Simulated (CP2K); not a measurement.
# SiH3Cl (chlorosilane): HF/3-21G

Aim: the energy change on altering one bond length of SiH3Cl (chlorosilane) at HF/3-21G, from 2 runs. 

The calculation is run with CP2K 2026.2.

11 further runs of the same task are left out: 7 that didn't finish, 4 set aside as unsound or not needed.

**Experimental background.**

From NIST CCCBDB, for the gas: dipole moment 1.31 D.

How close the calculation comes is told below.

## (1) Starting point

The species is SiH3Cl (5 atoms), meant as a singlet with charge 0. SMILES: `[SiH3]Cl`. Geometry: relaxed at PBE0-D4/def2-TZVP.

Bond lengths: Si1–Cl2 2.054 Å, Si1–H3 1.481 Å, Si1–H4 1.481 Å, Si1–H5 1.481 Å. Angles: Cl2–Si1–H3 108.5°, Cl2–Si1–H4 108.5°, Cl2–Si1–H5 108.5°, H3–Si1–H4 110.4°, H3–Si1–H5 110.4°, H4–Si1–H5 110.4°.

## (2) The energy at HF/3-21G

Contents of calc.inp:

```
&global
   project_name calc
   run_type ENERGY
   print_level MEDIUM
&end global
&force_eval
   method Quickstep
   &dft
      basis_set_file_name ./3_21g.basis
      potential_file_name POTENTIAL
      charge 0
      multiplicity 1
      &qs
         method GAPW
         eps_default 1.0E-10
      &end qs
      &mgrid
         cutoff 280
         rel_cutoff 50
         ngrids 4
      &end mgrid
      &poisson
         periodic NONE
         poisson_solver MULTIPOLE
      &end poisson
      &scf
         scf_guess ATOMIC
         eps_scf 1.0E-07
         max_scf 80
         added_mos 5
         &diagonalization
            algorithm STANDARD
         &end diagonalization
         &mixing
            method DIRECT_P_MIXING
            alpha 0.4
         &end mixing
      &end scf
      &xc
         &xc_functional NONE
         &end xc_functional
         &hf
            fraction 1
            &screening
               eps_schwarz 1.0E-10
               screen_on_initial_p F
            &end screening
            &interaction_potential
               potential_type COULOMB
            &end interaction_potential
            &memory
               max_memory 1050
            &end memory
         &end hf
      &end xc
      &print
         &moments
            periodic F
            reference COM
            max_moment 1
         &end moments
         &mo ON
            energies T
            occupation_numbers T
            ndigits 6
            &each
               qs_scf 0
            &end each
            add_last NUMERIC
         &end mo
         &lowdin ON
         &end lowdin
         &hirshfeld OFF
         &end hirshfeld
      &end print
   &end dft
   &subsys
      &cell
         abc [angstrom] 9.8 9.1 9.4
         periodic NONE
      &end cell
      &coord
         Si    -0.112000     0.018600    -0.030900
         Cl     1.838300    -0.513500     0.329900
         H     -0.950900    -0.488300     1.079100
         H     -0.534700    -0.585700    -1.314900
         H     -0.190800     1.495400    -0.104700
      &end coord
      &topology
         &center_coordinates
         &end center_coordinates
      &end topology
      &kind Si
         basis_set 3-21G
         potential ALL
         lebedev_grid 194
         radial_grid 100
      &end kind
      &kind Cl
         basis_set 3-21G
         potential ALL
         lebedev_grid 194
         radial_grid 100
      &end kind
      &kind H
         basis_set 3-21G
         potential ALL
         lebedev_grid 194
         radial_grid 100
      &end kind
   &end subsys
&end force_eval
```

Started as:

```
$ OMP_NUM_THREADS=1 cp2k.psmp -i calc.inp > calc.out 2>&1
```

The program printed:

```text
CP2K| version string:                                       CP2K version 2026.2
[...]
 GLOBAL| Method name                                                        CP2K
[...]
 GLOBAL| Run type                                                         ENERGY
[...]
 DFT| Spin restricted Kohn-Sham (RKS) calculation                            RKS
 DFT| Multiplicity                                                             1
[...]
 DFT| Charge                                                                   0
[...]
 QS| Method:                                                                GAPW
[...]
 QS| Density cutoff [a.u.]:                                                140.0
[...]
 QS| Relative density cutoff [a.u.]:                                        25.0
[...]
                             - Atoms:                                          5
[...]
                             - Spherical basis functions:                     32
[...]
 Number of electrons:                                                         34
[...]
     1 P_Mix/Diag. 0.40E+00    0.6     0.45207705      -746.5584932521 -7.47E+02
[...]
    14 DIIS/Diag.  0.14E-07    0.2     0.00000002      -746.4533621831 -6.82E-13
  *** SCF run converged in    14 steps ***
[...]
  Overlap energy of the core charge distribution:               0.00000011267290
  Self energy of the core charge distribution:               -328.73425551804496
  Core Hamiltonian energy:                                   -422.26034457050775
  Hartree energy:                                              89.17130959084751
  Exchange-correlation energy:                                  0.00000000000000
  Hartree-Fock Exchange energy:                               -48.93997514355255
[...]
                     Mulliken Population Analysis
 #  Atom  Element  Kind  Atomic population                           Net charge
       1     Si       1         13.028326                              0.971674
       2     Cl       2         17.484062                             -0.484062
       3     H        3          1.162801                             -0.162801
       4     H        3          1.162882                             -0.162882
       5     H        3          1.161929                             -0.161929
 # Total charge                             34.000000                 -0.000000
[...]
  Dipole moment [Debye]
    X= -0.2665342E+01 Y=  0.7344404E+00 Z= -0.4952619E+00  Total=      2.8086893
 ENERGY| Total FORCE_EVAL ( QS ) energy [hartree]           -746.453362183080685
[...]
```

Wall time 3.3 s (1 thread of Arm Neoverse V2, shared host); peak memory 0.45 GiB.

## (3) The distorted shape

Contents of run.inp:

```
&FORCE_EVAL
  METHOD Quickstep
  &DFT
    BASIS_SET_FILE_NAME ./3_21g.basis
    POTENTIAL_FILE_NAME POTENTIAL
    &QS
      METHOD GAPW
      EPS_DEFAULT 1.0E-10
    &END QS
    &MGRID
      CUTOFF 280
      REL_CUTOFF 50
      NGRIDS 4
    &END MGRID
    &POISSON
      PERIODIC NONE
      POISSON_SOLVER MULTIPOLE
    &END POISSON
    &SCF
      SCF_GUESS ATOMIC
      EPS_SCF 1.0E-07
      MAX_SCF 80
      ADDED_MOS 3
      &DIAGONALIZATION
        ALGORITHM STANDARD
      &END DIAGONALIZATION
      &MIXING
        METHOD DIRECT_P_MIXING
        ALPHA 0.4
      &END MIXING
    &END SCF
    &XC
      &XC_FUNCTIONAL NONE
      &END XC_FUNCTIONAL
      &HF
        FRACTION 1
        &SCREENING
          EPS_SCHWARZ 1.0E-10
        &END SCREENING
        &MEMORY
          MAX_MEMORY 1050
        &END MEMORY
      &END HF
    &END XC
    &PRINT
      &MOMENTS
        PERIODIC F
        REFERENCE COM
        MAX_MOMENT 1
      &END MOMENTS
      &MO ON
        ENERGIES T
        OCCUPATION_NUMBERS T
        NDIGITS 6
        &EACH
          QS_SCF 0
        &END EACH
        ADD_LAST NUMERIC
      &END MO
      &LOWDIN ON
      &END LOWDIN
      &HIRSHFELD OFF
      &END HIRSHFELD
      &MO_MOLDEN ON
        NDIGITS 8
      &END MO_MOLDEN
    &END PRINT
  &END DFT
  &SUBSYS
    &CELL
      ABC 9.8 10.9 9.4
      PERIODIC NONE
    &END CELL
    &COORD
      Si     4.344300     4.127685     4.787000
      Cl     6.294600     3.595585     5.147800
      H      3.505400     3.620785     5.897000
      H      3.921600     3.523385     3.503000
      H      4.170942     7.376615     4.624642
    &END COORD
    &KIND Si
      BASIS_SET 3-21G
      POTENTIAL ALL
      LEBEDEV_GRID 194
      RADIAL_GRID 100
    &END KIND
    &KIND Cl
      BASIS_SET 3-21G
      POTENTIAL ALL
      LEBEDEV_GRID 194
      RADIAL_GRID 100
    &END KIND
    &KIND H
      BASIS_SET 3-21G
      POTENTIAL ALL
      LEBEDEV_GRID 194
      RADIAL_GRID 100
    &END KIND
  &END SUBSYS
&END FORCE_EVAL

&GLOBAL
  PROJECT_NAME run
  RUN_TYPE ENERGY
  PRINT_LEVEL MEDIUM
&END GLOBAL
```

Started as:

```
$ OMP_NUM_THREADS=1 cp2k.psmp run.inp > run.out
```

The program printed:

```text
CP2K| version string:                                       CP2K version 2026.2
[...]
 GLOBAL| Method name                                                        CP2K
[...]
 GLOBAL| Run type                                                         ENERGY
[...]
 GENERATE| WARNING:: No connections detected for Hydrogen - Atom Nr:         5 !
 GENERATE|  Preliminary Number of Bonds generated:                             0
 GENERATE|  Achieved consistency in connectivity generation.
[...]
 DFT| Spin restricted Kohn-Sham (RKS) calculation                            RKS
 DFT| Multiplicity                                                             1
[...]
 DFT| Charge                                                                   0
[...]
 QS| Method:                                                                GAPW
[...]
 QS| Density cutoff [a.u.]:                                                140.0
[...]
 QS| Relative density cutoff [a.u.]:                                        25.0
[...]
                             - Atoms:                                          5
[...]
                             - Spherical basis functions:                     32
[...]
 Number of electrons:                                                         34
[...]
     1 P_Mix/Diag. 0.40E+00    0.6     0.35122876      -746.2876844383 -7.46E+02
[...]
    16 DIIS/Diag.  0.12E-06    0.2     0.00000007      -746.2533239753 -5.68E-13
  *** SCF run converged in    16 steps ***
[...]
  Overlap energy of the core charge distribution:               0.00000007735344
  Self energy of the core charge distribution:               -328.73425551804496
  Core Hamiltonian energy:                                   -422.53978703762823
  Hartree energy:                                              89.51041259393109
  Exchange-correlation energy:                                  0.00000000000000
  Hartree-Fock Exchange energy:                               -48.71274810272320
[...]
                     Mulliken Population Analysis
 #  Atom  Element  Kind  Atomic population                           Net charge
       1     Si       1         13.224885                              0.775115
       2     Cl       2         17.438306                             -0.438306
       3     H        3          1.135341                             -0.135341
       4     H        3          1.135809                             -0.135809
       5     H        3          1.065658                             -0.065658
 # Total charge                             34.000000                  0.000000
[...]
  Dipole moment [Debye]
    X= -0.2299839E+01 Y= -0.1009320E+01 Z= -0.3579626E+00  Total=      2.5369514
 ENERGY| Total FORCE_EVAL ( QS ) energy [hartree]           -746.253323975267790
[...]
```

It took 4.2 s on 1 thread of Arm Neoverse V2, shared host; peak memory 0.52 GiB.

## (4) Results

Level: HF/3-21G.

```
                                                          quantity          value
                                         first shape: total energy  -746.45336 Eh
                                        first shape: dipole moment         2.81 D
                                          first shape: HOMO energy      -12.30 eV
                                          first shape: LUMO energy        3.02 eV
                                        first shape: HOMO–LUMO gap       15.31 eV
                                     distorted shape: total energy  -746.25332 Eh
                                    distorted shape: dipole moment         2.54 D
                                      distorted shape: HOMO energy       -8.35 eV
                                      distorted shape: LUMO energy       -1.35 eV
                                    distorted shape: HOMO–LUMO gap        6.99 eV
energy change with the Si1–H5 bond stretched from 1.481 to 3.258 Å       5.443 eV
```

One bond (distorted shape) is far stretched, which a spin-restricted single reference describes badly; a broken-symmetry solution may lie lower. With the Si1–H5 bond stretched from 1.481 to 3.258 Å the energy rises by 5.44 eV (525 kJ/mol). The first shape isn't relaxed at this level, so the change isn't measured from a minimum. A restricted reference can't describe the breaking bond well at this length. Experiment gives 1.31 D for the dipole moment (NIST CCCBDB), so the computed value is 1.50 D (114 %) too high.
